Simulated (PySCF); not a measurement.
# C2H3Cl (SMILES C=CCl) at 6 levels

Aim: a comparison of 6 runs (HF/STO-3G, B3LYP/6-31G*, CAM-B3LYP/def2-SVPD, r2SCAN/def2-SVPD, wB97M-V/def2-SVPD, SCS-MP2/def2-SVPD) of C2H3Cl. 

The results are computed with PySCF 2.14.0.

1 further run of the same task is left out (set aside as unsound or not needed).

### Step 1. The molecule

C2H3Cl has 6 atoms, charge 0, and is taken as a singlet. SMILES: `C=CCl`. One bond was lengthened or shortened from a relaxed shape.

Bond lengths: C1–C2 1.320 Å, C2–Cl3 1.721 Å, C1–H4 1.245 Å, C1–H5 1.083 Å, C2–H6 1.083 Å. Angles: C1–C2–Cl3 123.5°, C1–C2–H6 123.6°, Cl3–C2–H6 112.9°, C2–C1–H4 122.1°, C2–C1–H5 119.4°, H4–C1–H5 118.4°.

### Step 2. The energy at HF/STO-3G (run 1)

File run.py:

```python
from pyscf import gto

mol = gto.M(
    atom='''
C       -0.398662       0.323520      -0.451837
C        0.441668       0.109940       0.543173
Cl       0.960578      -1.458040       1.026983
H       -0.883050      -0.607730      -1.121290
H       -0.681492       1.339010      -0.700927
H        0.876958       0.900800       1.140603
''',
    max_memory=1860,
    basis='sto-3g',
    verbose=3,
)

mf = mol.RHF()
mf.conv_tol = 1e-10
mf.kernel()
if not mf.converged:
    mf = mf.newton().run(mf.mo_coeff, mf.mo_occ)

energy = mf.e_tot
print(f'total energy: {energy:.8f} hartree')
```

The run is started by

```console
$ OMP_NUM_THREADS=1 python run.py
```

Output:

```text
converged SCF energy = -531.058008628142
total energy: -531.05800863 hartree
```

Wall time 0.78 s (1 thread of Arm Neoverse V1, shared host); peak memory 0.12 GiB.

### Step 3. A single-point energy at B3LYP/6-31G(d) (spherical functions) (run 2)

File calc.py:

```python
from pyscf import gto, dft

mol = gto.M(
    atom=[
    ('C', (-0.398662, 0.323520, -0.451837)),
    ('C', (0.441668, 0.109940, 0.543173)),
    ('Cl', (0.960578, -1.458040, 1.026983)),
    ('H', (-0.883050, -0.607730, -1.121290)),
    ('H', (-0.681492, 1.339010, -0.700927)),
    ('H', (0.876958, 0.900800, 1.140603)),
],
    verbose=4,
    charge=0,
    basis='6-31g*',
    max_memory=1860,
)

myscf = dft.RKS(mol, xc='b3lyp')
myscf.conv_tol = 1e-10
myscf.grids.level = 5
myscf.kernel()
if not myscf.converged:
    myscf = myscf.newton().run(myscf.mo_coeff, myscf.mo_occ)

e_final = myscf.e_tot
print(f'total energy: {e_final:.8f} hartree')
```

The run is started by

```console
$ OMP_NUM_THREADS=1 python calc.py
```

Output:

```text
PySCF version 2.14.0

[INPUT] num. atoms = 6
[INPUT] num. electrons = 32
[INPUT] charge = 0
[INPUT] spin (= nelec alpha-beta = 2S) = 0
[INPUT] symmetry False subgroup None
[INPUT] Mole.unit = angstrom
[INPUT] Symbol           X                Y                Z      unit          X                Y                Z       unit  Magmom
[INPUT]  1 C     -0.398662000000   0.323520000000  -0.451837000000 AA   -0.753361996271   0.611364195819  -0.853848182945 Bohr   0.0
[INPUT]  2 C      0.441668000000   0.109940000000   0.543173000000 AA    0.834631557984   0.207756490135   1.026448208258 Bohr   0.0
[INPUT]  3 Cl     0.960578000000  -1.458040000000   1.026983000000 AA    1.815229341282  -2.755296278661   1.940716604584 Bohr   0.0
[INPUT]  4 H     -0.883050000000  -0.607730000000  -1.121290000000 AA   -1.668722654297  -1.148443257682  -2.118931006214 Bohr   0.0
[INPUT]  5 H     -0.681492000000   1.339010000000  -0.700927000000 AA   -1.287833236082   2.530362178054  -1.324560063313 Bohr   0.0
[INPUT]  6 H      0.876958000000   0.900800000000   1.140603000000 AA    1.657210442746   1.702265293008   2.155427286857 Bohr   0.0

nuclear repulsion = 88.6969945798623
number of shells = 26
number of NR pGTOs = 117
number of NR cGTOs = 52
basis = 6-31g*
ecp = {}

******** <class 'pyscf.dft.rks.RKS'> ********
method = RKS
initial guess = minao
damping factor = 0
level_shift factor = 0
DIIS = <class 'pyscf.scf.diis.CDIIS'>
diis_start_cycle = 1
diis_space = 8
diis_damp = 0
SCF conv_tol = 1e-10
SCF conv_tol_grad = None
SCF max_cycles = 50
direct_scf = True
direct_scf_tol = 1e-13
XC library pyscf.dft.libxc version 7.0.0
    S. Lehtola, C. Steigemann, M. J.T. Oliveira, and M. A.L. Marques.,  SoftwareX 7, 1–5 (2018)
XC functionals = b3lyp
    P. J. Stephens, F. J. Devlin, C. F. Chabalowski, and M. J. Frisch.,  J. Phys. Chem. 98, 11623 (1994)
radial grids:
    Treutler-Ahlrichs [JCP 102, 346 (1995); DOI:10.1063/1.469408] (M4) radial grids

becke partition: Becke, JCP 88, 2547 (1988); DOI:10.1063/1.454033
pruning grids: <function nwchem_prune>
grids dens level: 5
symmetrized grids: False
atomic radii adjust function: <function treutler_atomic_radii_adjust>
small_rho_cutoff = 0
Set gradient conv threshold to 1e-05
Initial guess from minao.
tot grids = 199624
init E= -538.337718784412
  HOMO = -0.291849136175413  LUMO = -0.0586273694798511  gap/eV = 6.34629
cycle= 1 E= -538.148174408217  delta_E= 0.19  |g|= 0.257  |ddm|= 2.29
  HOMO = -0.225497697998743  LUMO = 0.0301922359640119  gap/eV = 6.95768
cycle= 2 E= -538.144312119915  delta_E= 0.00386  |g|= 0.292  |ddm|= 0.555
  HOMO = -0.25719241083271  LUMO = 0.00387042053533593  gap/eV = 7.10388
cycle= 3 E= -538.16542415244  delta_E= -0.0211  |g|= 0.0815  |ddm|= 0.298
  HOMO = -0.262614163320086  LUMO = 0.000370696358895639  gap/eV = 7.15618
cycle= 4 E= -538.167294567806  delta_E= -0.00187  |g|= 0.012  |ddm|= 0.0908
  HOMO = -0.260932472474965  LUMO = 0.00252349975589405  gap/eV = 7.16900
cycle= 5 E= -538.167328054629  delta_E= -3.35e-05  |g|= 0.00463  |ddm|= 0.0163
  HOMO = -0.261288587707607  LUMO = 0.00188474370823011  gap/eV = 7.16131
cycle= 6 E= -538.167333917211  delta_E= -5.86e-06  |g|= 0.00112  |ddm|= 0.00725
  HOMO = -0.261294621133114  LUMO = 0.00195310601372523  gap/eV = 7.16334
cycle= 7 E= -538.167334249618  delta_E= -3.32e-07  |g|= 0.000188  |ddm|= 0.00149
  HOMO = -0.261295798998907  LUMO = 0.00194111436252742  gap/eV = 7.16304
cycle= 8 E= -538.167334259557  delta_E= -9.94e-09  |g|= 2.24e-05  |ddm|= 0.000207
  HOMO = -0.261294872474779  LUMO = 0.00194256843522478  gap/eV = 7.16306
cycle= 9 E= -538.167334259686  delta_E= -1.29e-10  |g|= 3.59e-06  |ddm|= 2.37e-05
  HOMO = -0.26129484327463  LUMO = 0.00194261397318174  gap/eV = 7.16306
cycle= 10 E= -538.167334259691  delta_E= -4.55e-12  |g|= 6.56e-07  |ddm|= 3.94e-06
  HOMO = -0.261294843002927  LUMO = 0.00194261431678289  gap/eV = 7.16306
Extra cycle  E= -538.167334259689  delta_E= 1.36e-12  |g|= 8.1e-07  |ddm|= 1.6e-06
converged SCF energy = -538.167334259689
total energy: -538.16733426 hartree
```

Wall time 7.5 s (1 thread of Arm Neoverse V1, shared host); peak memory 0.29 GiB.

Runs 3 to 5 aren't shown in full; the table further down has their settings and results.

### Step 4. The energy at SCS-MP2/def2-SVPD (run 6)

File job.py:

```python
from pyscf import gto, scf, mp

molecule = gto.M(
    atom='''
C       -0.398662       0.323520      -0.451837
C        0.441668       0.109940       0.543173
Cl       0.960578      -1.458040       1.026983
H       -0.883050      -0.607730      -1.121290
H       -0.681492       1.339010      -0.700927
H        0.876958       0.900800       1.140603
''',
    verbose=3,
    basis='def2-svpd',
    max_memory=1860,
)

mf = scf.RHF(molecule)
mf.conv_tol = 1e-10
mf.kernel()
if not mf.converged:
    mf = mf.newton().run(mf.mo_coeff, mf.mo_occ)

pt = mp.MP2(mf, frozen=7).run()
energy = mf.e_tot + 1.2 * pt.e_corr_os + pt.e_corr_ss / 3
print('Final energy', energy)
```

The run is started by

```console
$ OMP_NUM_THREADS=1 python job.py
```

Output:

```text
converged SCF energy = -536.743953856983
E(RMP2) = -537.171644936035  E_corr = -0.427691079051348
E(SCS-RMP2) = -537.165940771824  E_corr = -0.421986914841045
Final energy -537.1659407718244
```

It took 1.9 s on 1 thread of Arm Neoverse V1, shared host; peak memory 0.2 GiB.

### Step 5. The series

```
run                               level  integration grid  nlc grid  energy (Eh)  dipole moment (D) of the reference  HOMO energy (eV)  LUMO energy (eV)  wall time
  1                           HF/STO-3G                 –         –  -531.058009                                2.11             -8.81              7.88     0.78 s
  2  B3LYP/6-31G* (spherical functions)                 5         –  -538.167334                                1.52             -7.11              0.05      7.5 s
  3                 CAM-B3LYP/def2-SVPD                 5         –  -537.948105                                1.50             -8.97              0.82       18 s
  4                    r2SCAN/def2-SVPD                 5         –  -537.902170                                1.44             -6.72             -1.10       27 s
  5                   wB97M-V/def2-SVPD                 5         1  -537.919627                                1.50             -9.89              1.78       63 s
  6                   SCS-MP2/def2-SVPD                 –         –  -537.165941                                1.68            -10.24              2.87      1.9 s
```

### Step 6. Summary of results

| quantity | value |
| --- | --- |
| run 6: total energy | -537.16594 Eh |
| run 6: dipole moment (Hartree–Fock density) | 1.68 D |
| run 6: HOMO energy (Hartree–Fock orbitals) | -10.24 eV |
| run 6: LUMO energy (Hartree–Fock orbitals) | 2.87 eV |
| run 6: HOMO–LUMO gap (Hartree–Fock orbitals) | 13.10 eV |
| run 6: correlation energy (7 core orbitals frozen) | -422.0 mEh |

What this shows: Over runs 1, 2, 3, 4, 5 the dipole moment (its size) runs from 1.44 D (r2SCAN/def2-SVPD) to 2.11 D (HF/STO-3G). The two ends differ in method and basis. Over runs 1, 2, 3, 4, 5 the HOMO–LUMO gap runs from 5.62 eV (r2SCAN/def2-SVPD) to 16.69 eV (HF/STO-3G). Totals of different functionals can't be ranked against each other. In run 1 the basis is minimal, so the values are rough. All runs together took 2 min, the longest 63 s.
